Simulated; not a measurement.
# N₂ (triplet): correlated methods under varied settings at distance N1–N2 = 1.266 Å

What do other methods and options give for N₂ (triplet) at this geometry, and how long do they take?

Method: the settings change from run to run; program: unnamed code, Gaussian basis.

36 further runs of the same task are left out: 4 for a known fault of the program, 23 that didn't finish, 9 set aside as unsound or not needed. Runs told in other sessions of the task aren't counted.

## Step 1: What is computed

The geometry derives from a PBE0/def2-TZVP stationary point (not a proven minimum). One bond is set to the value named and the two fragments are kept rigid.

2 atoms, charge 0, spin multiplicity 3.

Atoms are counted from 1 here; the program's logs count them from 0.

Bond lengths: N1–N2 1.266 Å.

## Step 2: HF (UHF)/aug-cc-pVDZ

Contents of in.yaml:

```yaml
crystal:
  periodic: [false, false, false]
  atoms:
    - {symbol: N, position_ang: [0.000000, 0.000000, 0.000000]}
    - {symbol: N, position_ang: [0.000000, 0.000000, 1.266308]}
basis:
  gaussian: {orbitals: aug-cc-pVDZ}
magnetization: {spin_polarized: true, initial_magnetization: 2}
hamiltonian: {xc: hf, pseudopotentials: {relativity: none}}
accuracy: high
output: {forces: true, orbitals: {seedname: orbitals}}
```

Started as:

```
$ dft run in.yaml --threads 1 --pin off --events-out ev --progress --plain --max-ram 2393MiB
```

The log of the run:

```text
Functional definition: HF
  name "HF"
  cite "Fock, Z. Phys. 61, 126 (1930) doi:10.1007/BF01340294"
  parent pbe
  exchange = exact_x
  correlation = 0
832 factors; integrals over basis functions are off by at most 2.2e-9 eV
mean field evaluation 1: about -2956.9178 eV, gradient 8.7e0 eV
mean field evaluation 2: about -2956.9170 eV, gradient 8.7e0 eV
mean field evaluation 4: about -2957.5105 eV, gradient 8.1e-1 eV
mean field evaluation 8: about -2957.5158 eV, gradient 4.5e-2 eV
mean field evaluation 16: about -2957.5158 eV, gradient 6.4e-6 eV
mean field evaluation 32: about -2958.6107 eV, gradient 3.2e0 eV
mean field evaluation 64: about -2957.5164 eV, gradient 1.8e-3 eV
mean field evaluation 96: about -2959.6664 eV, gradient 2.0e-1 eV
mean field -2959.74650951 eV, -108.7686780363 hartree, gradient 1.7e-8 eV, S^2 2.266514; 7 other end points of the search recorded, 0 dependent functions left out
the calculation of the forces begins
reference -2959.74650951 eV, -108.7686780363 hartree; 8, 6 occupied and 38, 40 virtual orbitals, 832 factors
Total energy: -2959.74650951 eV, -108.7686780363 hartree
Atom 0 at     0.000000     0.000000     0.000000 Å, force     0.000000    -0.000000    -0.399643 eV/Å
Atom 1 at     0.000000     0.000000     1.266308 Å, force    -0.000000     0.000000     0.399643 eV/Å
Dipole moment:    -0.000000    -0.000000     0.000580 e Å
```

Wall time 1.1 s (1 thread of Arm Neoverse V1, shared host).

From the report: ⟨S²⟩ of the determinant 2.267 (pure triplet: 2.00).

## Step 3: CCSD(T) on UHF/cc-pVDZ

Contents of in.yaml:

```yaml
crystal:
  periodic: [false, false, false]
  atoms:
    - {symbol: N, position_ang: [0.000000, 0.000000, 0.000000]}
    - {symbol: N, position_ang: [0.000000, 0.000000, 1.266308]}
basis:
  gaussian: {orbitals: cc-pVDZ}
magnetization: {spin_polarized: true, initial_magnetization: 2}
hamiltonian: {pseudopotentials: {relativity: scalar}}
correlation: {method: ccsd_t, electrons: outside_noble_gas}
```

Launched as before.

The log of the run:

```text
Functional definition: HF
  name "HF"
  cite "Fock, Z. Phys. 61, 126 (1930) doi:10.1007/BF01340294"
  parent pbe
  exchange = exact_x
  correlation = 0
274 factors; integrals over basis functions are off by at most 1.5e-3 eV
mean field evaluation 1: about -2958.2577 eV, gradient 9.2e0 eV
mean field evaluation 2: about -2958.2619 eV, gradient 9.2e0 eV
mean field evaluation 4: about -2958.8255 eV, gradient 9.1e-1 eV
mean field evaluation 8: about -2958.8320 eV, gradient 2.8e-4 eV
mean field evaluation 16: about -2958.9709 eV, gradient 1.2e0 eV
mean field evaluation 32: about -2959.3618 eV, gradient 2.0e0 eV
mean field evaluation 64: about -2958.8320 eV, gradient 9.1e-6 eV
mean field evaluation 96: about -2959.7746 eV, gradient 4.1e-1 eV
mean field evaluation 128: about -2960.9738 eV, gradient 4.7e-1 eV
mean field evaluation 160: about -2960.9099 eV, gradient 2.7e-2 eV
mean field evaluation 192: about -2960.8878 eV, gradient 1.6e0 eV
mean field evaluation 224: about -2959.7758 eV, gradient 1.6e-2 eV
mean field evaluation 256: about -2959.7759 eV, gradient 2.4e-3 eV
mean field evaluation 288: about -2959.7732 eV, gradient 1.7e-1 eV
mean field evaluation 320: about -2960.9099 eV, gradient 6.5e-2 eV
mean field evaluation 352: about -2958.8270 eV, gradient 9.1e-1 eV
mean field evaluation 384: about -2959.7758 eV, gradient 5.0e-2 eV
mean field evaluation 416: about -2960.9099 eV, gradient 3.4e-4 eV
mean field evaluation 448: about -2958.8320 eV, gradient 5.7e-2 eV
mean field evaluation 480: about -2958.7057 eV, gradient 3.8e0 eV
mean field -2960.99471199 eV, -108.8145486312 hartree, gradient 3.7e-6 eV, S^2 2.267530; 16 other end points of the search recorded, 0 dependent functions left out
determinant -2960.99471199 eV, -108.8145486312 hartree, with singles and doubles -2968.33669522 eV, -109.0843615386 hartree
determinant -2959.77585448 eV, -108.7697564441 hartree, with singles and doubles -2967.21857568 eV, -109.0432714031 hartree
determinant -2959.09905076 eV, -108.7448843660 hartree, with singles and doubles -2967.37052410 eV, -109.0488554045 hartree
determinant -2958.83201713 eV, -108.7350710611 hartree, with singles and doubles -2967.39736142 eV, -109.0498416579 hartree
determinant -2960.90993860 eV, -108.8114332666 hartree, with singles and doubles -2968.37793772 eV, -109.0858771724 hartree
determinant -2960.99471199 eV, -108.8145486312 hartree, with singles and doubles -2968.37595129 eV, -109.0858041725 hartree
determinant -2960.90993860 eV, -108.8114332666 hartree, with singles and doubles -2968.38861858 eV, -109.0862696869 hartree
2 core orbitals not correlated: weight in the atoms' cores, before any rotation towards them, 1.000 or more for the frozen orbitals, at most 0.000 for the correlated occupied ones
reference -2960.90993860 eV, -108.8114332666 hartree; 6, 4 occupied and 20, 22 virtual orbitals, 274 factors
second order -6.69263207 eV of doubles, -0.00000000 eV of singles
cycle   1  -7.47868012 eV  change   -1.3e-7 eV  update   5.6e-7
perturbative correction -0.35543129 eV, -0.0130618590 hartree
WARN: the results are in doubt because among natural orbitals full CI differs from the method by -0.083 eV
Total energy: -2968.74405001 eV, -109.0993315508 hartree
Relativity: scalar
In doubt: among natural orbitals full CI differs from the method by -0.083 eV
```

Run time: 1.7 s. Hardware: 1 thread of Arm Neoverse V1, shared host.

From the report: ⟨S²⟩ of the determinant 2.011 (pure triplet: 2.00); correlation -7.8341 eV; T1 0.013; largest double amplitude 0.20. Mind the lines of doubt at the end of the log.

## Step 4: CASSCF(6,4)/6-31G

Contents of in.yaml:

```yaml
crystal:
  periodic: [false, false, false]
  atoms:
    - {symbol: N, position_ang: [0.000000, 0.000000, 0.000000]}
    - {symbol: N, position_ang: [0.000000, 0.000000, 1.266308]}
basis:
  gaussian: {orbitals: 6-31G}
magnetization: {spin_polarized: false, initial_magnetization: 2}
correlation: {active_space: {window: {electrons: 6, orbitals: 4}, states: [{multiplicity: 3, weights: [0.5, 1, 1]}], root: 2}}
scf: {lower_state_search: off}
```

Same command.

The log of the run:

```text
Functional definition: HF
  name "HF"
  cite "Fock, Z. Phys. 61, 126 (1930) doi:10.1007/BF01340294"
  parent pbe
  exchange = exact_x
  correlation = 0
these checks for a lower state are left out or cut short: stability, starts, cluster_reference, orbital_swaps, neighbouring_geometries, increment
405 factors; integrals over basis functions are off by at most 2.7e-8 eV
mean field evaluation 1: about -2955.0536 eV, gradient 8.9e0 eV
mean field evaluation 2: about -2955.0629 eV, gradient 9.0e0 eV
mean field evaluation 4: about -2955.4071 eV, gradient 5.4e-1 eV
mean field evaluation 8: about -2955.4083 eV, gradient 1.7e-4 eV
mean field -2955.40825707 eV, -108.6092501996 hartree, gradient 1.6e-6 eV, S^2 2.000000; 0 other end points of the search recorded, 0 dependent functions left out
reference -2955.40825707 eV, -108.6092501996 hartree; 8, 6 occupied and 10, 12 virtual orbitals, 405 factors
state -2957.32263677 eV, -108.6796023560 hartree
state -2956.20462118 eV, -108.6385160410 hartree
state -2955.38832979 eV, -108.6085178858 hartree
Total energy: -2955.38832979 eV, -108.6085178858 hartree
Checks for a lower state left out: stability, starts, cluster_reference, orbital_swaps, neighbouring_geometries, increment
```

Wall time 0.09 s (1 thread of Arm Neoverse V1, shared host).

From the report: 16 determinants; active occupations (of the averaged states) 1.80, 1.60, 1.60, 1.00.

## Step 5: MRCISD+Q(8,7)/6-31G

Contents of in.yaml:

```yaml
crystal:
  periodic: [false, false, false]
  atoms:
    - {symbol: N, position_ang: [0.000000, 0.000000, 0.000000]}
    - {symbol: N, position_ang: [0.000000, 0.000000, 1.266308]}
basis:
  gaussian: {orbitals: 6-31G}
magnetization: {spin_polarized: false, initial_magnetization: 2}
correlation: {method: fic_mrcisd_q, electrons: valence, active_space: {window: {electrons: 8, orbitals: 7}, states: [{multiplicity: 3, weights: [1, 0.5, 0.5, 0.5]}, {multiplicity: 5, weights: [1]}], root: 1}}
scf: {lower_state_search: off}
```

The command is unchanged.

The log of the run:

```text
Functional definition: HF
  name "HF"
  cite "Fock, Z. Phys. 61, 126 (1930) doi:10.1007/BF01340294"
  parent pbe
  exchange = exact_x
  correlation = 0
these checks for a lower state are left out or cut short: stability, starts, cluster_reference, orbital_swaps, neighbouring_geometries, increment
405 factors; integrals over basis functions are off by at most 2.7e-8 eV
mean field evaluation 1: about -2955.0536 eV, gradient 8.9e0 eV
mean field evaluation 2: about -2955.0629 eV, gradient 9.0e0 eV
mean field evaluation 4: about -2955.4071 eV, gradient 5.4e-1 eV
mean field evaluation 8: about -2955.4083 eV, gradient 1.7e-4 eV
mean field -2955.40825707 eV, -108.6092501996 hartree, gradient 1.6e-6 eV, S^2 2.000000; 0 other end points of the search recorded, 0 dependent functions left out
reference -2955.40825707 eV, -108.6092501996 hartree; 8, 6 occupied and 10, 12 virtual orbitals, 405 factors
state -2960.72521195 eV, -108.8046446877 hartree
state -2959.15814485 eV, -108.7470560337 hartree
state -2959.15799009 eV, -108.7470503465 hartree
state -2958.65648222 eV, -108.7286202722 hartree
contracted CI cycle   1: correlation 0.00000000 eV, 0.0000000000 hartree, residual 1.34e1 eV
contracted CI cycle   2: correlation -2.33135872 eV, -0.0856758528 hartree, residual 2.79e0 eV
contracted CI cycle   3: correlation -2.44016280 eV, -0.0896743287 hartree, residual 7.22e-1 eV
contracted CI cycle   4: correlation -2.44777069 eV, -0.0899539137 hartree, residual 2.19e-1 eV
contracted CI cycle   5: correlation -2.44845183 eV, -0.0899789452 hartree, residual 6.19e-2 eV
contracted CI cycle   6: correlation -2.44850421 eV, -0.0899808699 hartree, residual 1.69e-2 eV
contracted CI cycle   7: correlation -2.44850817 eV, -0.0899810156 hartree, residual 4.69e-3 eV
contracted CI cycle   8: correlation -2.44850846 eV, -0.0899810264 hartree, residual 1.22e-3 eV
state -2960.72521195 eV, -108.8046446877 hartree; corrected -2963.26618162 eV, -108.8980236007 hartree
contracted CI cycle   1: correlation 0.00000000 eV, 0.0000000000 hartree, residual 1.35e1 eV
contracted CI cycle   2: correlation -2.36234878 eV, -0.0868147163 hartree, residual 2.88e0 eV
contracted CI cycle   3: correlation -2.47527536 eV, -0.0909646917 hartree, residual 7.43e-1 eV
contracted CI cycle   4: correlation -2.48310937 eV, -0.0912525861 hartree, residual 2.23e-1 eV
contracted CI cycle   5: correlation -2.48380092 eV, -0.0912780003 hartree, residual 6.55e-2 eV
contracted CI cycle   6: correlation -2.48386018 eV, -0.0912801778 hartree, residual 1.95e-2 eV
contracted CI cycle   7: correlation -2.48386560 eV, -0.0912803771 hartree, residual 5.72e-3 eV
contracted CI cycle   8: correlation -2.48386603 eV, -0.0912803929 hartree, residual 1.49e-3 eV
state -2959.15814485 eV, -108.7470560337 hartree; corrected -2961.73605425 eV, -108.8417924569 hartree
contracted CI cycle   1: correlation 0.00000000 eV, 0.0000000000 hartree, residual 1.35e1 eV
contracted CI cycle   2: correlation -2.36257411 eV, -0.0868229971 hartree, residual 2.88e0 eV
contracted CI cycle   3: correlation -2.47553810 eV, -0.0909743473 hartree, residual 7.43e-1 eV
contracted CI cycle   4: correlation -2.48337270 eV, -0.0912622634 hartree, residual 2.23e-1 eV
contracted CI cycle   5: correlation -2.48406403 eV, -0.0912876693 hartree, residual 6.55e-2 eV
contracted CI cycle   6: correlation -2.48412324 eV, -0.0912898451 hartree, residual 1.95e-2 eV
contracted CI cycle   7: correlation -2.48412864 eV, -0.0912900438 hartree, residual 5.71e-3 eV
contracted CI cycle   8: correlation -2.48412907 eV, -0.0912900595 hartree, residual 1.48e-3 eV
state -2959.15799009 eV, -108.7470503465 hartree; corrected -2961.73618768 eV, -108.8417973603 hartree
contracted CI cycle   1: correlation 0.00000000 eV, 0.0000000000 hartree, residual 1.43e1 eV
contracted CI cycle   2: correlation -2.85867136 eV, -0.1050542349 hartree, residual 3.51e0 eV
contracted CI cycle   3: correlation -3.07076828 eV, -0.1128486527 hartree, residual 1.32e0 eV
contracted CI cycle   4: correlation -3.10424228 eV, -0.1140787996 hartree, residual 5.69e-1 eV
contracted CI cycle   5: correlation -3.10986873 eV, -0.1142855679 hartree, residual 1.89e-1 eV
contracted CI cycle   6: correlation -3.11042838 eV, -0.1143061346 hartree, residual 5.46e-2 eV
contracted CI cycle   7: correlation -3.11047203 eV, -0.1143077387 hartree, residual 1.53e-2 eV
contracted CI cycle   8: correlation -3.11047541 eV, -0.1143078628 hartree, residual 4.59e-3 eV
contracted CI cycle   9: correlation -3.11047573 eV, -0.1143078747 hartree, residual 1.52e-3 eV
contracted CI cycle  10: correlation -3.11047576 eV, -0.1143078760 hartree, residual 4.60e-4 eV
state -2958.65648222 eV, -108.7286202722 hartree; corrected -2961.98940825 eV, -108.8511030448 hartree
state -2955.74722227 eV, -108.6217069409 hartree
contracted CI cycle   1: correlation 0.00000000 eV, 0.0000000000 hartree, residual 1.32e1 eV
contracted CI cycle   2: correlation -2.32851376 eV, -0.0855713022 hartree, residual 2.73e0 eV
contracted CI cycle   3: correlation -2.43443695 eV, -0.0894639077 hartree, residual 6.63e-1 eV
contracted CI cycle   4: correlation -2.44082528 eV, -0.0896986745 hartree, residual 1.91e-1 eV
contracted CI cycle   5: correlation -2.44139741 eV, -0.0897197001 hartree, residual 5.18e-2 eV
contracted CI cycle   6: correlation -2.44143895 eV, -0.0897212265 hartree, residual 1.34e-2 eV
contracted CI cycle   7: correlation -2.44144179 eV, -0.0897213308 hartree, residual 3.54e-3 eV
contracted CI cycle   8: correlation -2.44144198 eV, -0.0897213379 hartree, residual 9.35e-4 eV
state -2955.74722227 eV, -108.6217069409 hartree; corrected -2958.28406799 eV, -108.7149343018 hartree
Total energy: -2961.73605425 eV, -108.8417924569 hartree
Checks for a lower state left out: stability, starts, cluster_reference, orbital_swaps, neighbouring_geometries, increment
```

Run time: 4.7 s. Hardware: 1 thread of Arm Neoverse V1, shared host.

From the report: 617 determinants; active occupations (of the averaged states) 1.99, 1.84, 1.39, 1.38, 0.75, 0.62, 0.03.

## Step 6: CISD/6-31++G**

Contents of in.yaml:

```yaml
crystal:
  periodic: [false, false, false]
  atoms:
    - {symbol: N, position_ang: [0.000000, 0.000000, 0.000000]}
    - {symbol: N, position_ang: [0.000000, 0.000000, 1.266308]}
basis:
  gaussian: {orbitals: "6-31++G**"}
magnetization: {spin_polarized: false, initial_magnetization: 2}
correlation: {active_space: {ras: {orbitals: [4, 2, 30], electrons: 10, max_holes: 2, max_particles: 2}, fixed_orbitals: true}}
scf: {lower_state_search: off}
output: {forces: true}
```

The command is unchanged.

The log of the run:

```text
Functional definition: HF
  name "HF"
  cite "Fock, Z. Phys. 61, 126 (1930) doi:10.1007/BF01340294"
  parent pbe
  exchange = exact_x
  correlation = 0
these checks for a lower state are left out or cut short: starts, cluster_reference, orbital_swaps, neighbouring_geometries, increment
352 factors; integrals over basis functions are off by at most 1.3e-3 eV
mean field evaluation 1: about -2956.3285 eV, gradient 7.7e0 eV
mean field evaluation 2: about -2956.3291 eV, gradient 7.7e0 eV
mean field evaluation 4: about -2956.6597 eV, gradient 7.4e-1 eV
mean field evaluation 8: about -2956.6624 eV, gradient 8.8e-7 eV
mean field evaluation 16: about -2959.0100 eV, gradient 1.5e-1 eV
mean field -2959.01014786 eV, -108.7416172448 hartree, gradient 9.4e-6 eV, S^2 2.000000; 2 other end points of the search recorded, 0 dependent functions left out
reference -2959.01014786 eV, -108.7416172448 hartree; 8, 6 occupied and 30, 32 virtual orbitals, 352 factors
state -2966.36356998 eV, -109.0118505232 hartree
the calculation of the forces begins
Total energy: -2966.36356998 eV, -109.0118505232 hartree
Atom 0 at     0.000000     0.000000     0.000000 Å, force    -0.000000     0.000000    -0.941540 eV/Å
Atom 1 at     0.000000     0.000000     1.266308 Å, force     0.000000    -0.000000     0.941540 eV/Å
Dipole moment:    -0.000000    -0.000000     0.000000 e Å
Checks for a lower state left out: starts, cluster_reference, orbital_swaps, neighbouring_geometries, increment
```

Wall time 3.6 s (1 thread of Arm Neoverse V1, shared host).

From the report: 18,864 determinants.

## Step 7: CCSDT on ROHF/6-31G

Contents of in.yaml:

```yaml
crystal:
  periodic: [false, false, false]
  atoms:
    - {symbol: N, position_ang: [0.000000, 0.000000, 0.000000]}
    - {symbol: N, position_ang: [0.000000, 0.000000, 1.266308]}
basis:
  gaussian: {orbitals: 6-31G}
magnetization: {spin_polarized: false, initial_magnetization: 2}
correlation: {method: ccsdt, electrons: all, diis_vectors: 2}
```

Launched as before.

The log of the run:

```text
Functional definition: HF
  name "HF"
  cite "Fock, Z. Phys. 61, 126 (1930) doi:10.1007/BF01340294"
  parent pbe
  exchange = exact_x
  correlation = 0
405 factors; integrals over basis functions are off by at most 2.7e-8 eV
mean field evaluation 1: about -2955.0536 eV, gradient 8.9e0 eV
mean field evaluation 2: about -2955.0629 eV, gradient 9.0e0 eV
mean field evaluation 4: about -2955.4071 eV, gradient 5.4e-1 eV
mean field evaluation 8: about -2955.4083 eV, gradient 1.7e-4 eV
mean field evaluation 16: about -2957.3220 eV, gradient 2.9e0 eV
mean field evaluation 32: about -2955.3723 eV, gradient 3.0e0 eV
mean field evaluation 64: about -2957.3890 eV, gradient 1.0e-3 eV
mean field evaluation 96: about -2955.4088 eV, gradient 5.3e-1 eV
mean field evaluation 128: about -2956.2184 eV, gradient 6.3e-1 eV
mean field evaluation 160: about -2957.3868 eV, gradient 5.3e-1 eV
mean field evaluation 192: about -2955.3968 eV, gradient 5.6e-2 eV
mean field -2957.38309218 eV, -108.6818240514 hartree, gradient 1.8e-6 eV, S^2 2.000000; 10 other end points of the search recorded, 0 dependent functions left out
mean field evaluation 224: about -2955.0928 eV, gradient 1.1e1 eV
mean field evaluation 256: about -2957.5489 eV, gradient 6.6e-1 eV
mean field evaluation 288: about -2956.4071 eV, gradient 3.1e-1 eV
determinant -2957.38309218 eV, -108.6818240514 hartree, with singles and doubles -2962.68379867 eV, -108.8766214218 hartree
determinant -2956.21673794 eV, -108.6389613238 hartree, with singles and doubles -2961.38948958 eV, -108.8290564403 hartree
determinant -2955.40825707 eV, -108.6092501996 hartree, with singles and doubles -2961.91682279 eV, -108.8484355782 hartree
reference -2957.38309218 eV, -108.6818240514 hartree; 8, 6 occupied and 10, 12 virtual orbitals, 405 factors
second order -4.62289293 eV of doubles, -0.03931544 eV of singles
cycle   1  -4.78373027 eV  change   -1.2e-1 eV  update   7.1e-2
cycle   2  -5.08750074 eV  change   -3.0e-1 eV  update   3.8e-2
cycle   3  -5.23516087 eV  change   -1.5e-1 eV  update   2.8e-2
cycle   4  -5.26888590 eV  change   -3.4e-2 eV  update   2.5e-2
cycle   5  -5.32157793 eV  change   -5.3e-2 eV  update   2.5e-2
cycle   6  -5.47952871 eV  change   -1.6e-1 eV  update   2.4e-2
cycle   7  -5.93298711 eV  change   -4.5e-1 eV  update   2.1e-2
cycle   8  -5.90763920 eV  change    2.5e-2 eV  update   6.7e-3
cycle   9  -5.93205349 eV  change   -2.4e-2 eV  update   3.7e-3
cycle  10  -5.93733347 eV  change   -5.3e-3 eV  update   2.2e-3
cycle  11  -5.93025506 eV  change    7.1e-3 eV  update   9.0e-4
cycle  12  -5.92663211 eV  change    3.6e-3 eV  update   4.3e-4
cycle  13  -5.92603327 eV  change    6.0e-4 eV  update   1.9e-4
cycle  14  -5.92583676 eV  change    2.0e-4 eV  update   1.2e-4
cycle  15  -5.92573844 eV  change    9.8e-5 eV  update   8.2e-5
cycle  16  -5.92580738 eV  change   -6.9e-5 eV  update   6.0e-5
cycle  17  -5.92595354 eV  change   -1.5e-4 eV  update   5.4e-5
cycle  18  -5.92611196 eV  change   -1.6e-4 eV  update   4.6e-5
cycle  19  -5.92624288 eV  change   -1.3e-4 eV  update   3.9e-5
cycle  20  -5.92643682 eV  change   -1.9e-4 eV  update   3.3e-5
cycle  21  -5.92660638 eV  change   -1.7e-4 eV  update   2.3e-5
cycle  22  -5.92666487 eV  change   -5.8e-5 eV  update   1.3e-5
cycle  23  -5.92669347 eV  change   -2.9e-5 eV  update   8.4e-6
cycle  24  -5.92670610 eV  change   -1.3e-5 eV  update   5.7e-6
cycle  25  -5.92670564 eV  change    4.6e-7 eV  update   4.4e-6
cycle  26  -5.92670090 eV  change    4.7e-6 eV  update   3.7e-6
cycle  27  -5.92669854 eV  change    2.4e-6 eV  update   3.1e-6
cycle  28  -5.92669570 eV  change    2.8e-6 eV  update   2.9e-6
cycle  29  -5.92667778 eV  change    1.8e-5 eV  update   2.6e-6
cycle  30  -5.92666723 eV  change    1.1e-5 eV  update   1.8e-6
cycle  31  -5.92666254 eV  change    4.7e-6 eV  update   1.2e-6
cycle  32  -5.92665618 eV  change    6.4e-6 eV  update   8.8e-7
cycle  33  -5.92665461 eV  change    1.6e-6 eV  update   4.2e-7
WARN: these amplitudes may be one of several solutions (largest doubles amplitude 0.95, level shift 0.00 eV)
Total energy: -2963.30974679 eV, -108.8996245911 hartree
```

Run time: 2.9 s. Hardware: 1 thread of Arm Neoverse V1, shared host.

From the report: correlation -5.9267 eV; T1 0.013; largest double amplitude 0.95. The report flags that the cluster equations may have other roots.

[end of part 1 of 2]
